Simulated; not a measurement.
**SiNH (triplet): the correlation ladder, cc-pVDZ**

How much of the correlation energy of SiNH (triplet) does each wave-function method recover here?

The runs use an electronic-structure code, Gaussian basis; cc-pVDZ, core rule «outside noble gas», up to 6 orbitals frozen.

Plan: UHF; CCSD(T) on ROHF; CCSD(T) on UHF; BCCD(T) on ROHF; CISD; CCSDT(Q) on ROHF; CCSDT(Q) on UHF; CCSDTQ on ROHF; CCSDTQ on UHF; CASSCF and MRCISD+Q, 10 electrons in 9 orbitals; CASSCF and NEVPT2, 10 electrons in 9 orbitals.

6 further runs of the same task are left out: 2 for a known fault of the program, 4 set aside as unsound or not needed.

### Step 1. The system

The geometry is a PBE0/def2-TZVP stationary point (not a proven minimum) of the parent state, kept for this charge and spin.

3 atoms, charge 0, spin multiplicity 3.

Atoms are counted from 1 here; the program's logs count them from 0.

Bond lengths: Si1–N2 1.557 Å, Si1–H3 1.487 Å. Angles: N2–Si1–H3 180.0°.

In the tables R marks a restricted open-shell determinant and U an unrestricted one; 'valence' is the active space of 10 electrons in 9 orbitals; energies count from the table's Hartree-Fock row.

### Step 2. UHF

Input file in.yaml:

```yaml
crystal:
  periodic: [false, false, false]
  atoms:
    - {symbol: Si, position_ang: [0.000000, 0.000000, 0.023261]}
    - {symbol: N, position_ang: [0.000000, 0.000000, -1.533674]}
    - {symbol: H, position_ang: [0.000000, 0.000000, 1.510413]}
basis:
  gaussian: {orbitals: cc-pVDZ}
magnetization: {spin_polarized: true, initial_magnetization: 2}
hamiltonian: {xc: hf}
output: {orbitals: {seedname: orbitals}}
```

Run with:

```sh
dft run in.yaml --threads 1 --pin off --events-out ev --progress --plain --max-ram 4096MiB --backend cpu
```

Log:

```text
Functional definition: HF
  name "HF"
  cite "Fock, Z. Phys. 61, 126 (1930) doi:10.1007/BF01340294"
  parent pbe
  exchange = exact_x
  correlation = 0
363 factors; integrals over basis functions are off by at most 1.3e-3 eV
mean field evaluation 1: about -9351.2844 eV, gradient 1.8e1 eV
mean field evaluation 2: about -9351.2889 eV, gradient 1.8e1 eV
mean field evaluation 4: about -9353.1542 eV, gradient 1.8e0 eV
mean field evaluation 8: about -9353.2276 eV, gradient 2.9e-1 eV
mean field evaluation 16: about -9353.2977 eV, gradient 2.5e-1 eV
mean field evaluation 32: about -9353.6321 eV, gradient 1.8e-4 eV
mean field evaluation 64: about -9353.6287 eV, gradient 4.1e-2 eV
mean field evaluation 96: about -9353.6295 eV, gradient 1.0e-1 eV
mean field evaluation 128: about -9352.9396 eV, gradient 3.9e0 eV
mean field evaluation 160: about -9353.1474 eV, gradient 1.0e0 eV
mean field evaluation 192: about -9352.6298 eV, gradient 1.4e0 eV
mean field evaluation 224: about -9350.9460 eV, gradient 1.3e1 eV
mean field evaluation 256: about -9353.6243 eV, gradient 5.2e-1 eV
mean field evaluation 288: about -9352.9749 eV, gradient 6.8e-1 eV
mean field evaluation 320: about -9353.2362 eV, gradient 2.9e-1 eV
mean field -9353.63208323 eV, -343.7396389393 hartree, gradient 8.6e-6 eV, S^2 2.085439; 9 other end points of the search recorded, 0 dependent functions left out
reference -9353.63208323 eV, -343.7396389393 hartree; 12, 10 occupied and 25, 27 virtual orbitals, 363 factors
Total energy: -9353.63208323 eV, -343.7396389393 hartree
```

It took 1.4 s on 1 thread of AMD EPYC 7R13, shared host.

From the report: ⟨S²⟩ of the determinant 2.085 (pure triplet: 2.00).

### Step 3. CCSD(T) on ROHF

in.yaml, as its differences from that of step 2:

```diff
@@ -8,4 +8,3 @@
   gaussian: {orbitals: cc-pVDZ}
-magnetization: {spin_polarized: true, initial_magnetization: 2}
-hamiltonian: {xc: hf}
-output: {orbitals: {seedname: orbitals}}
+magnetization: {spin_polarized: false, initial_magnetization: 2}
+correlation: {method: ccsd_t, electrons: outside_noble_gas}
```

Same command.

Log (excerpt; [...] marks lines left out):

```text
Functional definition: HF
  name "HF"
  cite "Fock, Z. Phys. 61, 126 (1930) doi:10.1007/BF01340294"
  parent pbe
[...]
363 factors; integrals over basis functions are off by at most 1.3e-3 eV
[...]
mean field -9353.48106458 eV, -343.7340891060 hartree, gradient 9.5e-6 eV, S^2 2.000000; 23 other end points of the search recorded, 0 dependent functions left out
[...]
determinant -9353.48106458 eV, -343.7340891060 hartree, with singles and doubles -9360.06952154 eV, -343.9762104337 hartree
determinant -9353.38659931 eV, -343.7306175715 hartree, with singles and doubles -9360.09211195 eV, -343.9770406159 hartree
determinant -9353.07899472 eV, -343.7193133112 hartree, with singles and doubles -9359.75836140 eV, -343.9647755092 hartree
determinant -9353.04857065 eV, -343.7181952473 hartree, with singles and doubles -9359.85143921 eV, -343.9681960560 hartree
[...]
determinant -9353.48106458 eV, -343.7340891060 hartree, with singles and doubles -9360.11161063 eV, -343.9777571790 hartree
determinant -9353.38659931 eV, -343.7306175715 hartree, with singles and doubles -9360.12295903 eV, -343.9781742250 hartree
determinant -9353.07899472 eV, -343.7193133112 hartree, with singles and doubles -9359.84683530 eV, -343.9680268652 hartree
determinant -9353.04857065 eV, -343.7181952473 hartree, with singles and doubles -9359.85475118 eV, -343.9683177685 hartree
[...]
6 core orbitals not correlated: weight in the atoms' cores, before any rotation towards them, 1.000 or more for the frozen orbitals, at most 0.000 for the correlated occupied ones
reference -9353.38659931 eV, -343.7306175715 hartree; 6, 4 occupied and 25, 27 virtual orbitals, 363 factors
second order -5.80530686 eV of doubles, -0.12453149 eV of singles
cycle   1  -6.73635378 eV  change    5.9e-6 eV  update   3.5e-6
perturbative correction -0.35281787 eV, -0.0129658176 hartree
Total energy: -9360.47577097 eV, -343.9911398247 hartree
```

Wall time 8.5 s (1 thread of AMD EPYC 7R13, shared host).

From the report: correlation -7.0892 eV; T1 0.032; largest double amplitude 0.15.

### Step 4. CCSD(T) on UHF

in.yaml, as its differences from that of step 3:

```diff
@@ -8,3 +8,3 @@
   gaussian: {orbitals: cc-pVDZ}
-magnetization: {spin_polarized: false, initial_magnetization: 2}
+magnetization: {spin_polarized: true, initial_magnetization: 2}
 correlation: {method: ccsd_t, electrons: outside_noble_gas}
```

The command is unchanged.

Log (excerpt; [...] marks lines left out):

```text
Functional definition: HF
  name "HF"
  cite "Fock, Z. Phys. 61, 126 (1930) doi:10.1007/BF01340294"
  parent pbe
[...]
363 factors; integrals over basis functions are off by at most 1.3e-3 eV
[...]
mean field -9353.63208323 eV, -343.7396389393 hartree, gradient 2.3e-6 eV, S^2 2.085436; 30 other end points of the search recorded, 0 dependent functions left out
determinant -9353.63208323 eV, -343.7396389393 hartree, with singles and doubles -9360.08580922 eV, -343.9768089949 hartree
determinant -9353.62271665 eV, -343.7392947237 hartree, with singles and doubles -9360.09725497 eV, -343.9772296182 hartree
determinant -9353.30000841 eV, -343.7274354147 hartree, with singles and doubles -9359.83955692 eV, -343.9677593896 hartree
determinant -9353.26176960 eV, -343.7260301642 hartree, with singles and doubles -9359.72029740 eV, -343.9633766830 hartree
[...]
determinant -9353.63208323 eV, -343.7396389393 hartree, with singles and doubles -9360.11845471 eV, -343.9780086944 hartree
determinant -9353.62271665 eV, -343.7392947237 hartree, with singles and doubles -9360.12598078 eV, -343.9782852724 hartree
determinant -9353.30000841 eV, -343.7274354147 hartree, with singles and doubles -9359.84920510 eV, -343.9681139539 hartree
determinant -9353.26176960 eV, -343.7260301642 hartree, with singles and doubles -9359.84171070 eV, -343.9678385398 hartree
6 core orbitals not correlated: weight in the atoms' cores, before any rotation towards them, 1.000 or more for the frozen orbitals, at most 0.000 for the correlated occupied ones
reference -9353.62271665 eV, -343.7392947237 hartree; 6, 4 occupied and 25, 27 virtual orbitals, 363 factors
second order -5.60405017 eV of doubles, -0.00000000 eV of singles
cycle   1  -6.50325592 eV  change    8.2e-6 eV  update   4.2e-6
cycle   2  -6.50325358 eV  change    2.3e-6 eV  update   2.9e-6
perturbative correction -0.33742695 eV, -0.0124002118 hartree
Total energy: -9360.46339718 eV, -343.9906850965 hartree
```

It took 11 s on 1 thread of AMD EPYC 7R13, shared host.

From the report: ⟨S²⟩ of the determinant 2.093 (pure triplet: 2.00); correlation -6.8407 eV; T1 0.038; largest double amplitude 0.15.

### Step 5. BCCD(T) on ROHF

in.yaml, as its differences from that of step 4:

```diff
@@ -8,3 +8,3 @@
   gaussian: {orbitals: cc-pVDZ}
-magnetization: {spin_polarized: true, initial_magnetization: 2}
-correlation: {method: ccsd_t, electrons: outside_noble_gas}
+magnetization: {spin_polarized: false, initial_magnetization: 2}
+correlation: {method: bccd_t, electrons: outside_noble_gas}
```

Launched as before.

Log (excerpt; [...] marks lines left out):

```text
Functional definition: HF
  name "HF"
  cite "Fock, Z. Phys. 61, 126 (1930) doi:10.1007/BF01340294"
  parent pbe
[...]
363 factors; integrals over basis functions are off by at most 1.3e-3 eV
[...]
mean field -9353.48106458 eV, -343.7340891060 hartree, gradient 9.5e-6 eV, S^2 2.000000; 23 other end points of the search recorded, 0 dependent functions left out
[...]
determinant -9353.48106458 eV, -343.7340891060 hartree, with singles and doubles -9360.06952154 eV, -343.9762104337 hartree
determinant -9353.38659931 eV, -343.7306175715 hartree, with singles and doubles -9360.09211195 eV, -343.9770406159 hartree
determinant -9353.07899472 eV, -343.7193133112 hartree, with singles and doubles -9359.75836140 eV, -343.9647755092 hartree
determinant -9353.04857065 eV, -343.7181952473 hartree, with singles and doubles -9359.85143921 eV, -343.9681960560 hartree
[...]
determinant -9353.38659931 eV, -343.7306175715 hartree, with singles and doubles -9360.12295903 eV, -343.9781742250 hartree
determinant -9353.07899472 eV, -343.7193133112 hartree, with singles and doubles -9359.84683530 eV, -343.9680268652 hartree
determinant -9353.04857065 eV, -343.7181952473 hartree, with singles and doubles -9359.85475118 eV, -343.9683177685 hartree
[...]
6 core orbitals not correlated: weight in the atoms' cores, before any rotation towards them, 1.000 or more for the frozen orbitals, at most 0.000 for the correlated occupied ones
reference -9353.38659931 eV, -343.7306175715 hartree; 6, 4 occupied and 25, 27 virtual orbitals, 363 factors
second order -5.80530686 eV of doubles, -0.12453149 eV of singles
cycle   1  -6.70482589 eV  change    3.2e-2 eV  update   2.4e-2
[...]
cycle  14  -6.70750502 eV  change    5.6e-6 eV  update   4.7e-6
perturbative correction -0.37123205 eV, -0.0136425263 hartree
Total energy: -9360.46533639 eV, -343.9907563610 hartree
```

Wall time 8.5 s (1 thread of AMD EPYC 7R13, shared host).

From the report: correlation -7.0787 eV; largest double amplitude 0.15.

### Step 6. CISD

in.yaml, as its differences from that of step 5:

```diff
@@ -9,2 +9,2 @@
 magnetization: {spin_polarized: false, initial_magnetization: 2}
-correlation: {method: bccd_t, electrons: outside_noble_gas}
+correlation: {active_space: {ras: {orbitals: [4, 2, 25], electrons: 10, max_holes: 2, max_particles: 2}, fixed_orbitals: true}}
```

Launched as before.

Log (excerpt; [...] marks lines left out):

```text
Functional definition: HF
  name "HF"
  cite "Fock, Z. Phys. 61, 126 (1930) doi:10.1007/BF01340294"
  parent pbe
[...]
363 factors; integrals over basis functions are off by at most 1.3e-3 eV
[...]
mean field -9353.48106458 eV, -343.7340891060 hartree, gradient 9.5e-6 eV, S^2 2.000000; 22 other end points of the search recorded, 0 dependent functions left out
reference -9353.48106458 eV, -343.7340891060 hartree; 12, 10 occupied and 25, 27 virtual orbitals, 363 factors
state -9359.60940725 eV, -343.9593015453 hartree
Total energy: -9359.60940725 eV, -343.9593015453 hartree
```

Run time: 2.8 s. Hardware: 1 thread of AMD EPYC 7R13, shared host.

From the report: 46,555 determinants.

### Step 7. CCSDT(Q) on ROHF

in.yaml, as its differences from that of step 6:

```diff
@@ -9,2 +9,2 @@
 magnetization: {spin_polarized: false, initial_magnetization: 2}
-correlation: {active_space: {ras: {orbitals: [4, 2, 25], electrons: 10, max_holes: 2, max_particles: 2}, fixed_orbitals: true}}
+correlation: {method: ccsdt_q, electrons: outside_noble_gas}
```

Same command.

Log (excerpt; [...] marks lines left out):

```text
Functional definition: HF
  name "HF"
  cite "Fock, Z. Phys. 61, 126 (1930) doi:10.1007/BF01340294"
  parent pbe
[...]
664 factors; integrals over basis functions are off by at most 1.2e-7 eV
[...]
mean field -9353.48115292 eV, -343.7340923526 hartree, gradient 9.5e-6 eV, S^2 2.000000; 23 other end points of the search recorded, 0 dependent functions left out
[...]
determinant -9353.48115292 eV, -343.7340923526 hartree, with singles and doubles -9360.06960630 eV, -343.9762135487 hartree
determinant -9353.38668548 eV, -343.7306207381 hartree, with singles and doubles -9360.09219547 eV, -343.9770436851 hartree
determinant -9353.07909298 eV, -343.7193169223 hartree, with singles and doubles -9359.75845135 eV, -343.9647788151 hartree
determinant -9353.04866550 eV, -343.7181987331 hartree, with singles and doubles -9359.85153378 eV, -343.9681995312 hartree
[...]
determinant -9353.38668548 eV, -343.7306207381 hartree, with singles and doubles -9360.12304169 eV, -343.9781772630 hartree
determinant -9353.07909298 eV, -343.7193169223 hartree, with singles and doubles -9359.84692914 eV, -343.9680303138 hartree
determinant -9353.04866550 eV, -343.7181987331 hartree, with singles and doubles -9359.85484598 eV, -343.9683212524 hartree
[...]
6 core orbitals not correlated: weight in the atoms' cores, before any rotation towards them, 1.000 or more for the frozen orbitals, at most 0.000 for the correlated occupied ones
reference -9353.38668548 eV, -343.7306207381 hartree; 6, 4 occupied and 25, 27 virtual orbitals, 664 factors
second order -5.80532277 eV of doubles, -0.12453153 eV of singles
cycle   1  -6.29245042 eV  change   -3.6e-1 eV  update   1.1e-1
[...]
cycle  37  -7.44173246 eV  change    7.5e-7 eV  update   3.5e-7
perturbative correction -0.13776531 eV, -0.0050627819 hartree
WARN: these amplitudes may be one of several solutions (largest doubles amplitude 0.80, level shift 0.00 eV)
Total energy: -9360.96618325 eV, -344.0091621437 hartree
```

It took 24 s on 1 thread of AMD EPYC 7R13, shared host.

From the report: correlation -7.5795 eV; T1 0.038; largest double amplitude 0.80. The report flags that the cluster equations may have other roots.

### Step 8. CCSDT(Q) on UHF

in.yaml, as its differences from that of step 7:

```diff
@@ -8,3 +8,3 @@
   gaussian: {orbitals: cc-pVDZ}
-magnetization: {spin_polarized: false, initial_magnetization: 2}
+magnetization: {spin_polarized: true, initial_magnetization: 2}
 correlation: {method: ccsdt_q, electrons: outside_noble_gas}
```

The command is unchanged.

Log (excerpt; [...] marks lines left out):

```text
Functional definition: HF
  name "HF"
  cite "Fock, Z. Phys. 61, 126 (1930) doi:10.1007/BF01340294"
  parent pbe
[...]
664 factors; integrals over basis functions are off by at most 1.2e-7 eV
[...]
mean field -9353.63217277 eV, -343.7396422299 hartree, gradient 2.4e-6 eV, S^2 2.085444; 30 other end points of the search recorded, 0 dependent functions left out
determinant -9353.63217277 eV, -343.7396422299 hartree, with singles and doubles -9360.08589253 eV, -343.9768120564 hartree
determinant -9353.62280541 eV, -343.7392979857 hartree, with singles and doubles -9360.09733791 eV, -343.9772326665 hartree
determinant -9353.30010715 eV, -343.7274390433 hartree, with singles and doubles -9359.83964916 eV, -343.9677627796 hartree
determinant -9353.26186946 eV, -343.7260338341 hartree, with singles and doubles -9359.72038602 eV, -343.9633799397 hartree
[...]
determinant -9353.62280541 eV, -343.7392979857 hartree, with singles and doubles -9360.12606433 eV, -343.9782883427 hartree
determinant -9353.30010715 eV, -343.7274390433 hartree, with singles and doubles -9359.84929893 eV, -343.9681174019 hartree
determinant -9353.26186946 eV, -343.7260338341 hartree, with singles and doubles -9359.84180334 eV, -343.9678419441 hartree
6 core orbitals not correlated: weight in the atoms' cores, before any rotation towards them, 1.000 or more for the frozen orbitals, at most 0.000 for the correlated occupied ones
reference -9353.62280541 eV, -343.7392979857 hartree; 6, 4 occupied and 25, 27 virtual orbitals, 664 factors
second order -5.60405166 eV of doubles, -0.00000000 eV of singles
cycle   1  -6.00231857 eV  change   -4.0e-1 eV  update   1.1e-1
[...]
cycle   8  -7.20170277 eV  change   -3.0e-7 eV  update   8.5e-8
perturbative correction -0.15149876 eV, -0.0055674768 hartree
WARN: these amplitudes may be one of several solutions (largest doubles amplitude 0.79, level shift 0.00 eV)
Total energy: -9360.97600694 eV, -344.0095231578 hartree
```

Run time: 46 s. Hardware: 1 thread of AMD EPYC 7R13, shared host; peak memory 0.38 GiB.

From the report: ⟨S²⟩ of the determinant 2.093 (pure triplet: 2.00); correlation -7.3532 eV; T1 0.048; largest double amplitude 0.79. The report flags that the cluster equations may have other roots.

### Step 9. CCSDTQ on ROHF

in.yaml, as its differences from that of step 8:

```diff
@@ -8,3 +8,3 @@
   gaussian: {orbitals: cc-pVDZ}
-magnetization: {spin_polarized: true, initial_magnetization: 2}
-correlation: {method: ccsdt_q, electrons: outside_noble_gas}
+magnetization: {spin_polarized: false, initial_magnetization: 2}
+correlation: {method: ccsdtq, electrons: outside_noble_gas}
```

Run with:

```sh
dft run in.yaml --threads 2 --pin off --events-out ev --progress --plain --max-ram 24576MiB --backend cuda --devices 0, --max-vram 18GiB
```

Log (excerpt; [...] marks lines left out):

```text
Functional definition: HF
  name "HF"
  cite "Fock, Z. Phys. 61, 126 (1930) doi:10.1007/BF01340294"
  parent pbe
[...]
664 factors; integrals over basis functions are off by at most 1.2e-7 eV
[...]
mean field -9353.48115292 eV, -343.7340923526 hartree, gradient 9.4e-6 eV, S^2 2.000000; 23 other end points of the search recorded, 0 dependent functions left out
[...]
determinant -9353.48115292 eV, -343.7340923526 hartree, with singles and doubles -9360.06960467 eV, -343.9762134887 hartree
determinant -9353.38668548 eV, -343.7306207381 hartree, with singles and doubles -9360.09219431 eV, -343.9770436427 hartree
determinant -9353.07909298 eV, -343.7193169222 hartree, with singles and doubles -9359.75842328 eV, -343.9647777835 hartree
determinant -9353.04866550 eV, -343.7181987331 hartree, with singles and doubles -9359.85153202 eV, -343.9681994664 hartree
[...]
determinant -9353.48115292 eV, -343.7340923526 hartree, with singles and doubles -9360.11169078 eV, -343.9777601247 hartree
determinant -9353.38668548 eV, -343.7306207381 hartree, with singles and doubles -9360.12304034 eV, -343.9781772133 hartree
determinant -9353.07909298 eV, -343.7193169222 hartree, with singles and doubles -9359.84692414 eV, -343.9680301302 hartree
determinant -9353.04866550 eV, -343.7181987331 hartree, with singles and doubles -9359.85484401 eV, -343.9683211798 hartree
[...]
6 core orbitals not correlated: weight in the atoms' cores, before any rotation towards them, 1.000 or more for the frozen orbitals, at most 0.000 for the correlated occupied ones
reference -9353.38668548 eV, -343.7306207381 hartree; 6, 4 occupied and 25, 27 virtual orbitals, 664 factors
second order -5.80532277 eV of doubles, -0.12453153 eV of singles
cycle   1  -6.29245273 eV  change   -3.6e-1 eV  update   1.1e-1
[...]
cycle  40  -7.51242962 eV  change   -1.0e-7 eV  update   2.0e-7
WARN: these amplitudes may be one of several solutions (largest doubles amplitude 0.89, level shift 0.00 eV)
Total energy: -9360.89911510 eV, -344.0066974346 hartree
```

Wall time 2.3 min (1 × H100 (card shared with other runs) with 2 threads of AMD EPYC 7R13, shared host); peak host memory 0.88 GiB.

From the report: correlation -7.5124 eV; T1 0.037; largest double amplitude 0.89. The report flags that the cluster equations may have other roots.

### Step 10. CCSDTQ on UHF

in.yaml, as its differences from that of step 9:

```diff
@@ -8,3 +8,3 @@
   gaussian: {orbitals: cc-pVDZ}
-magnetization: {spin_polarized: false, initial_magnetization: 2}
+magnetization: {spin_polarized: true, initial_magnetization: 2}
 correlation: {method: ccsdtq, electrons: outside_noble_gas}
```

Launched as before.

Log (excerpt; [...] marks lines left out):

```text
Functional definition: HF
  name "HF"
  cite "Fock, Z. Phys. 61, 126 (1930) doi:10.1007/BF01340294"
  parent pbe
[...]
664 factors; integrals over basis functions are off by at most 1.2e-7 eV
[...]
mean field -9353.63217277 eV, -343.7396422299 hartree, gradient 2.4e-6 eV, S^2 2.085444; 29 other end points of the search recorded, 0 dependent functions left out
determinant -9353.63217277 eV, -343.7396422299 hartree, with singles and doubles -9360.08589087 eV, -343.9768119953 hartree
determinant -9353.62280541 eV, -343.7392979857 hartree, with singles and doubles -9360.09733619 eV, -343.9772326031 hartree
determinant -9353.30010715 eV, -343.7274390433 hartree, with singles and doubles -9359.83964793 eV, -343.9677627344 hartree
determinant -9353.26186946 eV, -343.7260338341 hartree, with singles and doubles -9359.72038275 eV, -343.9633798197 hartree
[...]
determinant -9353.63217277 eV, -343.7396422299 hartree, with singles and doubles -9360.11853502 eV, -343.9780116457 hartree
determinant -9353.62280541 eV, -343.7392979857 hartree, with singles and doubles -9360.12606211 eV, -343.9782882611 hartree
determinant -9353.30010715 eV, -343.7274390433 hartree, with singles and doubles -9359.84929683 eV, -343.9681173248 hartree
determinant -9353.26186946 eV, -343.7260338341 hartree, with singles and doubles -9359.84179977 eV, -343.9678418131 hartree
6 core orbitals not correlated: weight in the atoms' cores, before any rotation towards them, 1.000 or more for the frozen orbitals, at most 0.000 for the correlated occupied ones
reference -9353.62280541 eV, -343.7392979857 hartree; 6, 4 occupied and 25, 27 virtual orbitals, 664 factors
second order -5.60405166 eV of doubles, -0.00000000 eV of singles
cycle   1  -6.00232071 eV  change   -4.0e-1 eV  update   1.1e-1
[...]
cycle  40  -7.27805564 eV  change    6.0e-7 eV  update   8.9e-7
WARN: these amplitudes may be one of several solutions (largest doubles amplitude 0.89, level shift 0.00 eV)
Total energy: -9360.90086105 eV, -344.0067615971 hartree
```

It took 1.8 min on 1 × H100 (card shared with other runs) with 2 threads of AMD EPYC 7R13, shared host; peak host memory 0.88 GiB.

From the report: ⟨S²⟩ of the determinant 2.093 (pure triplet: 2.00); correlation -7.2781 eV; T1 0.048; largest double amplitude 0.89. The report flags that the cluster equations may have other roots.

(Continued in part 2 of 2.)
